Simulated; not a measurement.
# NH4+ (singlet): from Hartree-Fock to the top rungs at scale of all distances = 1.527, cc-pVDZ, part 2 of 2

Gaussian basis; cc-pVDZ, core rule «outside noble gas», up to 1 orbitals frozen. The steps go on from the part before.

## 9. CASSCF and MRCISD+Q, 2 electrons in 2 orbitals

File in.yaml:

```yaml
crystal:
  periodic: [false, false, false]
  atoms:
    - {symbol: N, position_ang: [0.000000, 0.000000, 0.000000]}
    - {symbol: H, position_ang: [0.901454, 0.904446, 0.901256]}
    - {symbol: H, position_ang: [-0.905391, -0.898252, 0.903502]}
    - {symbol: H, position_ang: [-0.899377, 0.900316, -0.907445]}
    - {symbol: H, position_ang: [0.903314, -0.906509, -0.897313]}
basis:
  gaussian: {orbitals: cc-pVDZ}
total_charge: 1
correlation: {method: fic_mrcisd_q, electrons: outside_noble_gas, active_space: {window: {electrons: 2, orbitals: 2}}}
```

Run with:

```
> dft run in.yaml --threads 1 --pin off --events-out ev --progress --plain --max-ram 2393MiB
```

What it wrote, shortened:

```text
Functional definition: HF
  name "HF"
  cite "Fock, Z. Phys. 61, 126 (1930) doi:10.1007/BF01340294"
  parent pbe
[...]
330 factors; integrals over basis functions are off by at most 3.9e-4 eV
[...]
mean field -1527.60389633 eV, -56.1384077428 hartree, gradient 4.4e-7 eV, S^2 0.000000; 0 other end points of the search recorded, 0 dependent functions left out; unrestricted orbitals would lower it
reference -1527.60389633 eV, -56.1384077428 hartree; 5, 5 occupied and 29, 29 virtual orbitals, 330 factors
state -1528.65324804 eV, -56.1769707072 hartree
contracted CI cycle   1: correlation 0.00000000 eV, 0.0000000000 hartree, residual 2.05e1 eV
contracted CI cycle   2: correlation -5.30703738 eV, -0.1950300264 hartree, residual 4.75e0 eV
contracted CI cycle   3: correlation -5.70929128 eV, -0.2098125845 hartree, residual 1.68e0 eV
contracted CI cycle   4: correlation -5.76381764 eV, -0.2118163916 hartree, residual 5.74e-1 eV
contracted CI cycle   5: correlation -5.76933881 eV, -0.2120192907 hartree, residual 1.77e-1 eV
contracted CI cycle   6: correlation -5.77002794 eV, -0.2120446156 hartree, residual 7.00e-2 eV
contracted CI cycle   7: correlation -5.77013577 eV, -0.2120485786 hartree, residual 2.64e-2 eV
contracted CI cycle   8: correlation -5.77014840 eV, -0.2120490427 hartree, residual 8.55e-3 eV
contracted CI cycle   9: correlation -5.77014978 eV, -0.2120490934 hartree, residual 3.00e-3 eV
contracted CI cycle  10: correlation -5.77014996 eV, -0.2120490998 hartree, residual 1.05e-3 eV
state -1528.65324804 eV, -56.1769707072 hartree; corrected -1535.09530548 eV, -56.4137119515 hartree
Total energy: -1535.09530548 eV, -56.4137119515 hartree
```

Wall time 0.45 s (1 thread of Intel Xeon Platinum 8375C at 2.90GHz, shared host).

From the report: 4 determinants; active occupations 1.91, 0.09.

## 10. CASSCF and NEVPT2, 2 electrons in 2 orbitals

in.yaml, as its differences from that of step 9:

```diff
@@ -11,2 +11,2 @@
 total_charge: 1
-correlation: {method: fic_mrcisd_q, electrons: outside_noble_gas, active_space: {window: {electrons: 2, orbitals: 2}}}
+correlation: {method: sc_nevpt2, electrons: outside_noble_gas, active_space: {window: {electrons: 2, orbitals: 2}}}
```

Launched as before.

What it wrote:

```text
Functional definition: HF
  name "HF"
  cite "Fock, Z. Phys. 61, 126 (1930) doi:10.1007/BF01340294"
  parent pbe
  exchange = exact_x
  correlation = 0
330 factors; integrals over basis functions are off by at most 3.9e-4 eV
mean field evaluation 1: about -1519.9309 eV, gradient 5.7e1 eV
mean field evaluation 2: about -1519.9311 eV, gradient 5.7e1 eV
mean field evaluation 4: about -1527.5892 eV, gradient 2.0e0 eV
mean field evaluation 8: about -1527.6039 eV, gradient 1.6e-5 eV
mean field -1527.60389633 eV, -56.1384077428 hartree, gradient 4.4e-7 eV, S^2 0.000000; 0 other end points of the search recorded, 0 dependent functions left out; unrestricted orbitals would lower it
reference -1527.60389633 eV, -56.1384077428 hartree; 5, 5 occupied and 29, 29 virtual orbitals, 330 factors
state -1528.65324804 eV, -56.1769707072 hartree
state -1528.65324804 eV, -56.1769707072 hartree; corrected -1534.36158571 eV, -56.3867482472 hartree
Total energy: -1534.36158571 eV, -56.3867482472 hartree
```

It took 0.27 s on 1 thread of Intel Xeon Platinum 8375C at 2.90GHz, shared host.

From the report: 4 determinants; active occupations 1.91, 0.09.

## 11. CASSCF and MRCISD+Q, 8 electrons in 8 orbitals

in.yaml, as its differences from that of step 10:

```diff
@@ -11,2 +11,2 @@
 total_charge: 1
-correlation: {method: sc_nevpt2, electrons: outside_noble_gas, active_space: {window: {electrons: 2, orbitals: 2}}}
+correlation: {method: fic_mrcisd_q, electrons: outside_noble_gas, active_space: {window: {electrons: 8, orbitals: 8}, shells: [{species: H, l: s, shell: 1}, {species: "N", l: s, shell: 2}, {species: "N", l: p, shell: 2}]}}
```

Same command.

What it wrote, shortened:

```text
Functional definition: HF
  name "HF"
  cite "Fock, Z. Phys. 61, 126 (1930) doi:10.1007/BF01340294"
  parent pbe
[...]
627 factors; integrals over basis functions are off by at most 1.7e-7 eV
[...]
mean field -1527.60389325 eV, -56.1384076298 hartree, gradient 4.4e-7 eV, S^2 0.000000; 0 other end points of the search recorded, 0 dependent functions left out; unrestricted orbitals would lower it
reference -1527.60389325 eV, -56.1384076298 hartree; 5, 5 occupied and 29, 29 virtual orbitals, 627 factors
state -1532.75879979 eV, -56.3278469512 hartree
contracted CI cycle   1: correlation 0.00000000 eV, 0.0000000000 hartree, residual 1.46e1 eV
contracted CI cycle   2: correlation -2.26003746 eV, -0.0830548446 hartree, residual 2.55e0 eV
contracted CI cycle   3: correlation -2.32849452 eV, -0.0855705954 hartree, residual 4.62e-1 eV
contracted CI cycle   4: correlation -2.33089347 eV, -0.0856587552 hartree, residual 9.34e-2 eV
contracted CI cycle   5: correlation -2.33098822 eV, -0.0856622371 hartree, residual 2.04e-2 eV
contracted CI cycle   6: correlation -2.33099234 eV, -0.0856623884 hartree, residual 4.84e-3 eV
contracted CI cycle   7: correlation -2.33099256 eV, -0.0856623966 hartree, residual 1.08e-3 eV
state -1532.75879979 eV, -56.3278469512 hartree; corrected -1535.15901873 eV, -56.4160533703 hartree
Total energy: -1535.15901873 eV, -56.4160533703 hartree
Checks for a lower state left out: starts, orbital_swaps
```

Run time: 2.7 s. Hardware: 1 thread of Intel Xeon Platinum 8375C at 2.90GHz, shared host.

From the report: 1,284 determinants; active occupations 1.96, 1.90, 1.90, 1.90, 0.08, 0.08, 0.08, 0.08.

## 12. CASSCF and NEVPT2, 8 electrons in 8 orbitals

in.yaml, as its differences from that of step 11:

```diff
@@ -11,2 +11,2 @@
 total_charge: 1
-correlation: {method: fic_mrcisd_q, electrons: outside_noble_gas, active_space: {window: {electrons: 8, orbitals: 8}, shells: [{species: H, l: s, shell: 1}, {species: "N", l: s, shell: 2}, {species: "N", l: p, shell: 2}]}}
+correlation: {method: sc_nevpt2, electrons: outside_noble_gas, active_space: {window: {electrons: 8, orbitals: 8}, shells: [{species: H, l: s, shell: 1}, {species: "N", l: s, shell: 2}, {species: "N", l: p, shell: 2}]}}
```

Launched as before.

What it wrote:

```text
Functional definition: HF
  name "HF"
  cite "Fock, Z. Phys. 61, 126 (1930) doi:10.1007/BF01340294"
  parent pbe
  exchange = exact_x
  correlation = 0
627 factors; integrals over basis functions are off by at most 1.7e-7 eV
mean field evaluation 1: about -1519.9309 eV, gradient 5.7e1 eV
mean field evaluation 2: about -1519.9311 eV, gradient 5.7e1 eV
mean field evaluation 4: about -1527.5892 eV, gradient 2.0e0 eV
mean field evaluation 8: about -1527.6039 eV, gradient 1.6e-5 eV
mean field -1527.60389325 eV, -56.1384076298 hartree, gradient 4.4e-7 eV, S^2 0.000000; 0 other end points of the search recorded, 0 dependent functions left out; unrestricted orbitals would lower it
reference -1527.60389325 eV, -56.1384076298 hartree; 5, 5 occupied and 29, 29 virtual orbitals, 627 factors
state -1532.75879979 eV, -56.3278469512 hartree
state -1532.75879979 eV, -56.3278469512 hartree; corrected -1534.70847929 eV, -56.3994963513 hartree
Total energy: -1534.70847929 eV, -56.3994963513 hartree
Checks for a lower state left out: starts, orbital_swaps
```

It took 1.9 s on 1 thread of Intel Xeon Platinum 8375C at 2.90GHz, shared host.

From the report: 1,284 determinants; active occupations 1.96, 1.90, 1.90, 1.90, 0.08, 0.08, 0.08, 0.08.

## 13. How many determinants matter

Natural occupations of the CASSCF valence state about the gap (report; correlated orbitals 1 to 8): 1.959, 1.904, 1.904, 1.904, 0.084, 0.084, 0.084, 0.077. The count of effectively unpaired electrons, Σ n²(2 − n)², is 0.21; a single determinant of this spin has 0.

## 14. All levels against the top one

No level here is safe as a reference; RCCSDT(Q) serves as a yardstick only. Rows without a time come out of other runs: HF, MP2 and CCSD of CCSD(T), CCSDT of CCSDT(Q), CASSCF and MRCISD of the multireference runs.

Differences are taken before rounding.

```
          method  energy from the lowest RHF (kJ/mol)  from RCCSDT(Q) (kJ/mol)    time
             RHF                                  0.0                   +731.0        
             UHF                                -14.6                   +716.4        
            RMP2                               -648.6                    +82.4        
            UMP2                               -532.7                   +198.4        
            CISD                               -634.0                    +97.0  0.51 s
           RCCSD                               -696.9                    +34.1        
           UCCSD                               -690.6                    +40.5        
        RCCSD(T)                               -726.2                     +4.8  0.24 s
        UCCSD(T)                               -719.4                    +11.6  0.84 s
         BCCD(T)                               -726.1                     +4.9   0.3 s
          RCCSDT                               -727.0                     +4.0        
          UCCSDT                               -726.1                     +4.9        
       RCCSDT(Q)                               -731.0                        0   1.5 s
       UCCSDT(Q)                               -730.6                     +0.4     6 s
     CASSCF pair                               -101.2                   +629.8        
     NEVPT2 pair                               -652.0                    +79.0  0.27 s
     MRCISD pair                               -658.0                    +73.0        
   MRCISD+Q pair                               -722.8                     +8.2  0.45 s
  CASSCF valence                               -497.4                   +233.6        
  NEVPT2 valence                               -685.5                    +45.5   1.9 s
  MRCISD valence                               -722.3                     +8.7        
MRCISD+Q valence                               -729.0                     +2.1   2.7 s
```

Among the levels timed on like hardware and quicker than the yardstick, those that no quicker one beats, quickest first: RCCSD(T) (0.24 s, +4.8 kJ/mol). Runs this short are mostly start-up, so their order is noise.


## 15. Results

The summary covers parts 1 to 2.

| quantity | value |
| --- | --- |
| RCCSDT(Q) below the RHF energy | -7.5764 eV |
| RMP2 from RCCSDT(Q) | +82.4 kJ/mol |
| UMP2 from RCCSDT(Q) | +198.4 kJ/mol |
| RCCSD from RCCSDT(Q) | +34.1 kJ/mol |
| RCCSD(T) from RCCSDT(Q) | +4.8 kJ/mol |
| UCCSD(T) from RCCSDT(Q) | +11.6 kJ/mol |
| UCCSDT(Q) from RCCSDT(Q) | +0.4 kJ/mol |
| NEVPT2 pair from RCCSDT(Q) | +79.0 kJ/mol |
| MRCISD+Q pair from RCCSDT(Q) | +8.2 kJ/mol |
| NEVPT2 valence from RCCSDT(Q) | +45.5 kJ/mol |
| T1 diagnostic | 0.019 |
| effectively unpaired electrons | 0.21 |

**Reading.** RCCSD(T) lands +4.8 kJ/mol from the yardstick (0.7 % of the correlation energy). CCSD(T) misses by +4.8 kJ/mol on the restricted determinant and by +11.6 kJ/mol on the unrestricted one; the two need not hold the same state or core. The occupations show some static correlation. Warnings: restricted reference is unstable; spin contamination.
